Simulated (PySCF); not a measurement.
# [BPH4]− (SMILES [BH2-]P) at UB3LYP/STO-6G

Aim: the vertical ionisation energy of [BPH4]− at UB3LYP/STO-6G, from 2 runs. The job is set up through a Python script.

The results are computed with PySCF 2.14.0.

4 further runs of the same task are left out: 4 set aside as unsound or not needed.

## (1) Starting point

The species is [BPH4]− (6 atoms), meant as a doublet with charge -1. SMILES: `[BH2-]P`. The shape is that of a GFN2-xTB optimisation.

Bond lengths: B1–P2 1.844 Å, B1–H3 1.195 Å, B1–H4 1.190 Å, P2–H5 1.440 Å, P2–H6 1.441 Å. Angles: B1–P2–H5 104.9°, B1–P2–H6 105.2°, P2–B1–H3 122.3°, P2–B1–H4 117.6°, H5–P2–H6 84.4°, H3–B1–H4 120.1°.

## (2) The energy at UB3LYP/STO-6G

calc.py

```python
from pyscf import gto, dft

mol = gto.Mole()
mol.atom = '''
B      0.110228    -1.709238    -0.119846
P      1.123442     1.624012    -0.131714
H     -2.031115    -2.318014     0.259497
H      1.677170    -3.275632    -0.503234
H     -0.797446     2.935935    -1.542886
H     -0.082279     2.742937     2.038164
'''
mol.unit = 'bohr'
mol.max_memory = 1860
mol.basis = 'sto-6g'
mol.spin = 1
mol.charge = -1
mol.verbose = 3
mol.build()

ks = dft.UKS(mol)
ks.xc = 'b3lyp'
ks.conv_tol = 1e-10
ks.grids.level = 5
ks.kernel()
if not ks.converged:
    ks = ks.newton().run(ks.mo_coeff, ks.mo_occ)

energy = ks.e_tot
print(f'total energy: {energy:.8f} hartree')
```

Started as:

```bash
$ OMP_NUM_THREADS=1 python calc.py
```

Log:

```text
WARN: HOMO -0.0647422987540616 >= LUMO -0.0647422987540606

converged SCF energy = -367.160985054637  <S^2> = 0.75433119  2S+1 = 2.0043265
total energy: -367.16098505 hartree
```

Wall time 6.9 s (1 thread of AMD EPYC 7R43 (Zen 3), shared host); peak memory 0.2 GiB.

## (3) Singlet neutral BPH4

job.py

```python
from pyscf import gto, dft

mol = gto.M(
    atom='''
B        0.058330      -0.904490      -0.063420
P        0.594500       0.859390      -0.069700
H       -1.074820      -1.226640       0.137320
H        0.887520      -1.733390      -0.266300
H       -0.421990       1.553630      -0.816460
H       -0.043540       1.451500       1.078550
''',
    charge=0,
    max_memory=1860,
    spin=0,
    basis='sto-6g',
    verbose=4,
)

ks = dft.RKS(mol)
ks.xc = 'b3lyp'
ks.grids.level = 5
ks.conv_tol = 1e-10
ks.kernel()
if not ks.converged:
    ks = ks.newton().run(ks.mo_coeff, ks.mo_occ)

energy = ks.e_tot
print('E(%s) = %.9f' % ('B3LYP', energy))
```

Started as:

```bash
$ OMP_NUM_THREADS=1 python job.py
```

Log:

```text
PySCF version 2.14.0

[INPUT] num. atoms = 6
[INPUT] num. electrons = 24
[INPUT] charge = 0
[INPUT] spin (= nelec alpha-beta = 2S) = 0
[INPUT] symmetry False subgroup None
[INPUT] Mole.unit = angstrom
[INPUT] Symbol           X                Y                Z      unit          X                Y                Z       unit  Magmom
[INPUT]  1 B      0.058330000000  -0.904490000000  -0.063420000000 AA    0.110227724846  -1.709238382408  -0.119846430820 Bohr   0.0
[INPUT]  2 P      0.594500000000   0.859390000000  -0.069700000000 AA    1.123442181054   1.624011734190  -0.131713910882 Bohr   0.0
[INPUT]  3 H     -1.074820000000  -1.226640000000   0.137320000000 AA   -2.031115433205  -2.318013653436   0.259497191425 Bohr   0.0
[INPUT]  4 H      0.887520000000  -1.733390000000  -0.266300000000 AA    1.677169730074  -3.275632367060  -0.503234066972 Bohr   0.0
[INPUT]  5 H     -0.421990000000   1.553630000000  -0.816460000000 AA   -0.797445527305   2.935935198908  -1.542885791662 Bohr   0.0
[INPUT]  6 H     -0.043540000000   1.451500000000   1.078550000000 AA   -0.082278675464   2.742937469806   2.038164111650 Bohr   0.0

nuclear repulsion = 46.1808073952251
number of shells = 12
number of NR pGTOs = 108
number of NR cGTOs = 18
basis = sto-6g
ecp = {}

******** <class 'pyscf.dft.rks.RKS'> ********
method = RKS
initial guess = minao
damping factor = 0
level_shift factor = 0
DIIS = <class 'pyscf.scf.diis.CDIIS'>
diis_start_cycle = 1
diis_space = 8
diis_damp = 0
SCF conv_tol = 1e-10
SCF conv_tol_grad = None
SCF max_cycles = 50
direct_scf = True
direct_scf_tol = 1e-13
XC library pyscf.dft.libxc version 7.0.0
    S. Lehtola, C. Steigemann, M. J.T. Oliveira, and M. A.L. Marques.,  SoftwareX 7, 1–5 (2018)
XC functionals = b3lyp
    P. J. Stephens, F. J. Devlin, C. F. Chabalowski, and M. J. Frisch.,  J. Phys. Chem. 98, 11623 (1994)
radial grids:
    Treutler-Ahlrichs [JCP 102, 346 (1995); DOI:10.1063/1.469408] (M4) radial grids

becke partition: Becke, JCP 88, 2547 (1988); DOI:10.1063/1.454033
pruning grids: <function nwchem_prune>
grids dens level: 5
symmetrized grids: False
atomic radii adjust function: <function treutler_atomic_radii_adjust>
small_rho_cutoff = 0
Set gradient conv threshold to 1e-05
Initial guess from minao.
tot grids = 180912
init E= -367.055309319207
  HOMO = -0.22050241268991  LUMO = -0.0647422991282373  gap/eV = 4.23845
cycle= 1 E= -367.277415133968  delta_E= -0.222  |g|= 0.13  |ddm|= 2.65
  HOMO = -0.117095545309766  LUMO = -0.0132974159105981  gap/eV = 2.82449
cycle= 2 E= -367.281834729687  delta_E= -0.00442  |g|= 0.0919  |ddm|= 0.396
  HOMO = -0.136415591786464  LUMO = 0.00523427838014145  gap/eV = 3.85449
cycle= 3 E= -367.285182632879  delta_E= -0.00335  |g|= 0.00385  |ddm|= 0.165
  HOMO = -0.135033253327026  LUMO = 0.00582548417700823  gap/eV = 3.83296
cycle= 4 E= -367.28518890535  delta_E= -6.27e-06  |g|= 0.000764  |ddm|= 0.00852
  HOMO = -0.135338187492356  LUMO = 0.00564705477883076  gap/eV = 3.83640
cycle= 5 E= -367.285189122061  delta_E= -2.17e-07  |g|= 0.000242  |ddm|= 0.00167
  HOMO = -0.135296470446755  LUMO = 0.00572114377130684  gap/eV = 3.83728
cycle= 6 E= -367.285189149464  delta_E= -2.74e-08  |g|= 4.44e-05  |ddm|= 0.000546
  HOMO = -0.13529057483346  LUMO = 0.00571056527841141  gap/eV = 3.83684
cycle= 7 E= -367.285189150541  delta_E= -1.08e-09  |g|= 1.53e-06  |ddm|= 0.000109
  HOMO = -0.135290743334756  LUMO = 0.00571070544630903  gap/eV = 3.83684
cycle= 8 E= -367.285189150545  delta_E= -3.13e-12  |g|= 2.92e-07  |ddm|= 6.13e-06
  HOMO = -0.135290766540668  LUMO = 0.00571068102179473  gap/eV = 3.83684
Extra cycle  E= -367.285189150544  delta_E= 2.27e-13  |g|= 1.58e-07  |ddm|= 1.75e-06
converged SCF energy = -367.285189150544
E(B3LYP) = -367.285189151
```

Wall time 4.5 s (1 thread of AMD EPYC 7R43 (Zen 3), shared host); peak memory 0.19 GiB.

## (4) Summary of results

Level: UB3LYP/STO-6G.

```
                                           quantity          value
                      doublet [BPH4]−: total energy  -367.16099 Eh
doublet [BPH4]−: HOMO energy (highest over α and β)        6.87 eV
 doublet [BPH4]−: LUMO energy (lowest over α and β)       11.24 eV
                              doublet [BPH4]−: ⟨S²⟩          0.754
                 singlet neutral BPH4: total energy  -367.28519 Eh
                singlet neutral BPH4: dipole moment         0.72 D
                  singlet neutral BPH4: HOMO energy       -3.68 eV
                  singlet neutral BPH4: LUMO energy        0.16 eV
                singlet neutral BPH4: HOMO–LUMO gap        3.84 eV
vertical detachment energy (to the singlet neutral)      -3.380 eV
```

**Reading.** The species is unbound against losing an electron at this level, by 3.38 eV (−326 kJ/mol); missing correlation or diffuse functions can give that sign where the real anion is bound. Only the singlet of the ionised species was computed; a triplet could lie lower. In a minimal basis such a difference can be off by several eV, whatever the method. The HOMO (doublet [BPH4]−) lies at positive energy, 6.87 eV; only total energies tell whether the electron is bound. Mulliken charges (singlet neutral BPH4) run from -0.08 on H5 to +0.22 on P2.
